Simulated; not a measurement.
**Computed properties of WC**

WC:
```yaml
crystal:
  lattice:
    - [2.88368, 0.00000, 0.00000]
    - [-1.44184, 2.49734, 0.00000]
    - [0.00000, 0.00000, 2.81180]
  atoms:
    - { symbol: W, position: [0.00000, 0.00000, 0.00000] }
    - { symbol: C, position: [0.66667, 0.33333, 0.50000] }
```

Space group P-6m2 (No. 187); conventional cell a = b = 2.884 Å, c = 2.812 Å, α = β = 90.00°, γ = 120.00°.

Method: LDA in a plane-wave PAW code. Geometry: relaxed at this level of theory. Other levels are named where they apply.

**Cell and energy**

```yaml
volume_per_atom: 10.12 Å³
density: 16.06 g/cm³
Formation energy from the elements (no fitted shifts): -0.25 eV/atom
```

**Electronic structure**

```yaml
electronic_character: metallic (no gap)
Density of states at the Fermi level: 0.15 states/eV per atom (mean over ±0.08 eV)
```

**Mechanics**

```yaml
Bulk modulus (Birch–Murnaghan fit): 421 GPa
Pressure derivative B′: 4.3
```

**Phonons**

```yaml
highest_zone_centre_frequency: 630 cm⁻¹
zone_centre_stability: no imaginary mode at Γ
dynamical_stability_on_the_path: stable (no imaginary branch)
zero_point_energy: 80.5 meV/atom
Vibrational entropy at 300 K: 15.7 J/(K·mol of atoms)
```

Measured values beside these (the calculation is for a static lattice, so differences also hold thermal and zero-point effects unless the basis says static lattice):

| quantity | measured | LDA | basis and source |
|---|---|---|---|
| ΔH_f (eV/atom) | -0.21 | -0.25 | room temperature; 298 K; as given in Amanda Wang, Ryan Kingsbury, Matthew McDermott et al., Scientific Reports (2021), doi:10.1038/s41598-021-94550-5 |

The LDA relaxation kept the symmetry of its start. No spin polarisation was allowed. As this level gives no gap, phonon frequencies hold no LO–TO term and depend on the k-mesh and smearing (Fermi–Dirac, 0.1 eV here). The references are the lowest solids computed at this level, not always the standard phases. Scalar-relativistic: spin–orbit coupling is off unless named, which matters more the heavier the elements.

Potentials: the later of the program's two PAW sets.
